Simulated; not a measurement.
Q: Cu3Au (Cu3Au type, Pm-3m) is relaxed with the unnamed program at the PBE level (PAW). What lattice parameters of the conventional cell result?

A: a = 3.781 Å.

Measured, for comparison: a (Å) 3.750 [temperature not stated; as given in Niraj K. Nepal, Santosh Adhikari, Jefferson E. Bates et al., Physical review. B. (2019), arXiv:1905.09348] against 3.781. The calculation is for a static lattice.

Symmetry was held in the PBE relaxation. No spin polarisation was allowed. Spin–orbit coupling is left out wherever it is not named.

Potentials: the later of the program's two PAW sets.
